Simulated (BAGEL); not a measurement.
# A workflow on H2S (hydrogen sulfide)

We compute the energy (HF/cc-pVDZ), then the energy (NEVPT2(2,2)/cc-pVDZ), then the energy (CASPT2(2,2)/cc-pVDZ) of H2S (hydrogen sulfide). 

The results are computed with BAGEL 1.2.2.

1 further run of the same task is left out (set aside as unsound or not needed).

**Experimental background.**

For the gas, Raman spectroscopy puts the symmetric stretch ν₁ at 2602 cm⁻¹ at room temperature, in a natural fluid inclusion that also holds CH₄, CO₂ and N₂ [3]. Infrared absorption of H₂S diluted in SF₆ has its characteristic peak at 2625 cm⁻¹ [2]. The first is assigned to ν₁ but lies roughly 10 cm⁻¹ below the value of the isolated molecule, as expected for a dense gas mixture. The second is a maximum within the rotational structure, not a band origin, and does not separate the symmetric from the antisymmetric stretch.

In ice at 10 K, H₂S formed from SO₂ and H atoms absorbs at 2559 cm⁻¹ [1]. A small band at 1860 cm⁻¹ in the deuterium experiment is assigned to the D–S stretch of solid D₂S [1]. Both belong to molecules with neighbours, which lower the stretching frequency, so the gas values suit a free-molecule calculation better. Harmonic S–H frequencies should be expected roughly 4% above the measured fundamentals.

Photofragment excitation of jet-cooled H₂S in argon gives a single rovibronic line, 0₀₀–1₁₀ (upper–lower), at 71877.7 cm⁻¹, and a feature dominated by 1₁₀–0₀₀ at 71916.5 cm⁻¹ [4]. The rotationless band origin lies between them. These lines test energy differences between specific levels, not a vertical excitation energy.

Sources

[1] "Chemical pathways of SO2 with hydrogen atoms on interstellar ice analogues" (2024, arXiv:2411.09129)
[2] "Electrochemical and Infrared Absorption Spectroscopy Detection of SF6 Decomposition Products" (2017, doi:10.3390/s17112627)
[3] "Phase transitions in natural C-O-H-N-S fluid inclusions - implications for gas mixtures and the behavior of solid H2S at low temperatures" (2021, doi:10.1038/s41467-021-27269-6)
[4] "Rotational and nuclear-spin level dependent photodissociation dynamics of H2S" (2021, doi:10.1038/s41467-021-24782-6)

This is context; the session makes no direct comparison.

## Step 1: The system as given

The species is H2S (3 atoms), meant as a singlet with charge 0. SMILES: `S`. The S1–H2 distance was set to 3.085 Å, away from the relaxed value. At this shape a bond of the SMILES string is far longer than usual.

Bond lengths: S1–H3 1.341 Å.

## Step 2: The energy at HF/cc-pVDZ (density fitting with svp-jkfit) (run 1)

The input, input.json:

```json
{ "bagel" : [

{
  "title" : "molecule",
  "basis" : "cc-pvdz.json",
  "df_basis" : "svp-jkfit",
  "angstrom" : true,
  "geometry" : [
    { "atom" : "S", "xyz" : [    1.012372,   -1.942364,    0.349848 ] },
    { "atom" : "H", "xyz" : [    0.097900,    0.997700,    0.162400 ] },
    { "atom" : "H", "xyz" : [   -0.076528,   -2.378864,   -0.300352 ] }
  ]
},
{
  "title" : "hf"
},
{
  "title" : "print",
  "file" : "orbitals.molden",
  "orbitals" : true
}

]}
```

The basis set cc-pVDZ is read from a file made from the Basis Set Exchange's data (not shown).

Run with:

```bash
BAGEL_NUM_THREADS=1 BAGEL input.json > input.out
```

The program printed:

```text
* using 1 threads per process

  ===============================================================
  ===============================================================

  *** Geometry ***

  { "atom" : "S", "xyz" : [      1.913106,     -3.670536,      0.661117 ] },
  { "atom" : "H", "xyz" : [      0.185004,      1.885380,      0.306892 ] },
  { "atom" : "H", "xyz" : [     -0.144617,     -4.495401,     -0.567583 ] },

  Number of auxiliary basis functions:      164

  Since a DF basis is specified, we compute 2- and 3-index integrals:
    o Being stored without compression. Storage requirement is 0.001 GB

  Number of basis functions:       28
  Number of electrons      :       18

    * METHOD: MOLECULE                             0.02

  *** RHF ***

  === Nuclear Repulsion ===
     9.2124187458

      * DIIS with orbital gradients will be used.

  === RHF iteration (cc-pvdz.json) ===
      0       -398.34660324          0.02199885           0.00
      1       -398.34619132          0.02792355           0.00
      2       -398.46120678          0.00360840           0.00
      3       -398.46352645          0.00049751           0.00
      4       -398.46357720          0.00016843           0.00
      5       -398.46358284          0.00006486           0.00
      6       -398.46358414          0.00001740           0.00
      7       -398.46358423          0.00000309           0.00
      8       -398.46358423          0.00000059           0.00
      9       -398.46358423          0.00000013           0.00
     10       -398.46358423          0.00000002           0.00
     11       -398.46358423          0.00000001           0.00
    * SCF iteration converged.

    * Permanent dipole moment:
           (    0.355319,     0.123445,     0.210107) a.u.

    * METHOD: HF                                   0.05

    * METHOD: PRINT                                0.00

  ===============================================================
```

Wall time 0.2 s (1 thread of Arm Neoverse V1, shared host).

## Step 3: The energy at NEVPT2(2,2)/cc-pVDZ (density fitting with svp-jkfit) (run 2)

The input, calc.json:

```json
{ "bagel": [

{
  "title": "molecule",
  "basis": "cc-pvdz.json",
  "df_basis": "svp-jkfit",
  "angstrom": true,
  "geometry": [
    { "atom": "S", "xyz": [       1.012372,      -1.942364,       0.349848 ] },
    { "atom": "H", "xyz": [       0.097900,       0.997700,       0.162400 ] },
    { "atom": "H", "xyz": [      -0.076528,      -2.378864,      -0.300352 ] }
  ]
},

{ "title": "hf" },

{ "title": "casscf", "nstate": 1, "nact": 2, "nclosed": 8, "active": [9, 10], "maxiter": 200, "natocc": true },

{ "title": "nevpt2", "nstate": 1, "nact": 2, "nclosed": 8, "active": [9, 10], "maxiter": 200, "natocc": true, "ncore": 5 },

{ "title": "print", "file": "orbitals.molden", "orbitals": true }

]}
```

The basis set cc-pVDZ is read from a file made from the Basis Set Exchange's data (not shown).

Run with:

```bash
BAGEL_NUM_THREADS=1 BAGEL calc.json > calc.out
```

The program printed:

```text
* using 1 threads per process

  ===============================================================
  ===============================================================

  *** Geometry ***

  { "atom" : "S", "xyz" : [      1.913106,     -3.670536,      0.661117 ] },
  { "atom" : "H", "xyz" : [      0.185004,      1.885380,      0.306892 ] },
  { "atom" : "H", "xyz" : [     -0.144617,     -4.495401,     -0.567583 ] },

  Number of auxiliary basis functions:      164

  Since a DF basis is specified, we compute 2- and 3-index integrals:
    o Being stored without compression. Storage requirement is 0.001 GB

  Number of basis functions:       28
  Number of electrons      :       18

    * METHOD: MOLECULE                             0.02

  *** RHF ***

  === Nuclear Repulsion ===
     9.2124187458

      * DIIS with orbital gradients will be used.

  === RHF iteration (cc-pvdz.json) ===
      0       -398.34660324          0.02199885           0.00
      1       -398.34619132          0.02792355           0.00
      2       -398.46120678          0.00360840           0.00
      3       -398.46352645          0.00049751           0.00
      4       -398.46357720          0.00016843           0.00
      5       -398.46358284          0.00006486           0.00
      6       -398.46358414          0.00001740           0.00
      7       -398.46358423          0.00000309           0.00
      8       -398.46358423          0.00000059           0.00
      9       -398.46358423          0.00000013           0.00
     10       -398.46358423          0.00000002           0.00
     11       -398.46358423          0.00000001           0.00
    * SCF iteration converged.

    * Permanent dipole moment:
           (    0.355319,     0.123445,     0.210107) a.u.

    * METHOD: HF                                   0.05

  ---------------------------
      CASSCF calculation
  ---------------------------

    ==== Active orbitals : =====
         Orbital 9
         Orbital 10
    ============================

    * nstate   :      1
    * nclosed  :      8
    * nact     :      2
    * nvirt    :     18
  === CASSCF iteration (cc-pvdz.json) ===

    * Using the second-order algorithm

      0  0      -398.57343624     1.44e-02      0.00

      1  0      -398.58793806     7.96e-04      0.01

      2  0      -398.58797110     9.23e-05      0.02

      3  0      -398.58797153     1.41e-05      0.01

      4  0      -398.58797154     2.25e-06      0.01

      5  0      -398.58797154     3.62e-07      0.01

      6  0      -398.58797154     5.83e-08      0.01

      7  0      -398.58797154     9.39e-09      0.01

    * Second-order optimization converged. *

     guess   0:   closed 1.                   open ..

  === FCI iteration ===

      0  0      -398.45051812     9.34e-02      0.00
      1  0      -398.58668299     1.09e-02      0.00
      2  0 *    -398.58797154     8.47e-16      0.00

     * ci vector, state   0, <S^2> = 0.0000
       2.     0.8043447300
       .2    -0.5941629030

    * METHOD: CASSCF                               0.10

    * freezing 5 orbitals

  === DF-NEVPT2 calculation ===

    * 3-index integral transformation done
    * assembly done

      NEVPT2 correlation energy:   -0.1179073087      0.00

          (+0)     -0.0768532301
          (+0)'    -0.0085828321
          (+1)     -0.0081280114
          (+1)'    -0.0000000000
          (+2)     -0.0000858368
          (-1)     -0.0240698103
          (-1)'     0.0000000000
          (-2)     -0.0001875881

      NEVPT2 total energy:       -398.7058788519

    * METHOD: NEVPT2                               0.01

    * METHOD: PRINT                                0.00

  ===============================================================
```

Wall time 0.35 s (1 thread of Arm Neoverse V1, shared host).

## Step 4: The energy at CASPT2(2,2)/cc-pVDZ (density fitting with svp-jkfit) (run 3)

The input, calc.json:

```json
{ "bagel" : [

{
  "title" : "molecule",
  "basis" : "cc-pvdz.json",
  "df_basis" : "svp-jkfit",
  "angstrom" : true,
  "geometry" : [
    { "atom" : "S", "xyz" : [    1.012372,   -1.942364,    0.349848 ] },
    { "atom" : "H", "xyz" : [    0.097900,    0.997700,    0.162400 ] },
    { "atom" : "H", "xyz" : [   -0.076528,   -2.378864,   -0.300352 ] }
  ]
},
{ "title" : "hf" },
{ "title" : "casscf", "nstate" : 1, "nact" : 2, "nclosed" : 8, "active" : [9, 10], "maxiter" : 200, "natocc" : true },
{ "title" : "print", "file" : "orbitals.molden", "orbitals" : true },
{ "title" : "smith", "method" : "caspt2", "ms" : true, "xms" : true, "sssr" : true, "shift" : 0.2, "shift_imag" : true, "ncore" : 5 }

]}
```

The basis set cc-pVDZ is read from a file made from the Basis Set Exchange's data (not shown).

Run with:

```bash
BAGEL_NUM_THREADS=1 BAGEL calc.json > calc.out
```

The program printed:

```text
* using 1 threads per process

  ===============================================================
  ===============================================================

  *** Geometry ***

  { "atom" : "S", "xyz" : [      1.913106,     -3.670536,      0.661117 ] },
  { "atom" : "H", "xyz" : [      0.185004,      1.885380,      0.306892 ] },
  { "atom" : "H", "xyz" : [     -0.144617,     -4.495401,     -0.567583 ] },

  Number of auxiliary basis functions:      164

  Since a DF basis is specified, we compute 2- and 3-index integrals:
    o Being stored without compression. Storage requirement is 0.001 GB

  Number of basis functions:       28
  Number of electrons      :       18

    * METHOD: MOLECULE                             0.02

  *** RHF ***

  === Nuclear Repulsion ===
     9.2124187458

      * DIIS with orbital gradients will be used.

[... 6 lines left out ...]
    * SCF iteration converged.
[... 1 line left out ...]
    * Permanent dipole moment:
[... 27 lines left out ...]
    * Second-order optimization converged. *
[... 9 lines left out ...]
     * ci vector, state   0, <S^2> = 0.0000
[... 16 lines left out ...]
    * Zeroth order energy : state  0       -0.4367907420

    * CASPT2 iteration is performed using orthogonal basis

      -------------------------------------------  CASPT2 iteration  ---------------------------------------------------
       #      aibj      arbs      arbi      airj      risj      airs      arst      rist         Etot      error   time
      ------------------------------------------------------------------------------------------------------------------

       0  -0.07628  -0.00024  -0.02624  -0.00892  -0.00014  -0.00847  -0.00000   0.00000   -0.1202899  0.0008837   0.01
       1  -0.07628  -0.00024  -0.02624  -0.00893  -0.00014  -0.00849  -0.00000   0.00000   -0.1203324  0.0000549   0.01
       2  -0.07628  -0.00024  -0.02624  -0.00893  -0.00014  -0.00849  -0.00000  -0.00000   -0.1203326  0.0000058   0.01
       3  -0.07628  -0.00024  -0.02624  -0.00893  -0.00014  -0.00849  -0.00000  -0.00000   -0.1203326  0.0000008   0.01

      ------------------------------------------------------------------------------------------------------------------

    * CASPT2 energy : state  0     -398.7092908057
        w/o shift correction       -398.7083041441
        reference weight              0.9503192913

    * METHOD: SMITH                                0.03

  ===============================================================
```

It took 0.35 s on 1 thread of Arm Neoverse V1, shared host.

## Step 5: What came out

```
                                quantity          value
         run 1, HF/cc-pVDZ: total energy  -398.46358 Eh
        run 1, HF/cc-pVDZ: dipole moment         1.10 D
          run 1, HF/cc-pVDZ: HOMO energy       -9.20 eV
          run 1, HF/cc-pVDZ: LUMO energy       -2.78 eV
        run 1, HF/cc-pVDZ: HOMO–LUMO gap        6.42 eV
run 2, NEVPT2(2,2)/cc-pVDZ: total energy  -398.70588 Eh
run 3, CASPT2(2,2)/cc-pVDZ: total energy  -398.70929 Eh
```

One bond (run 1, HF/cc-pVDZ) is far stretched, which a spin-restricted single reference describes badly; a broken-symmetry solution may lie lower.
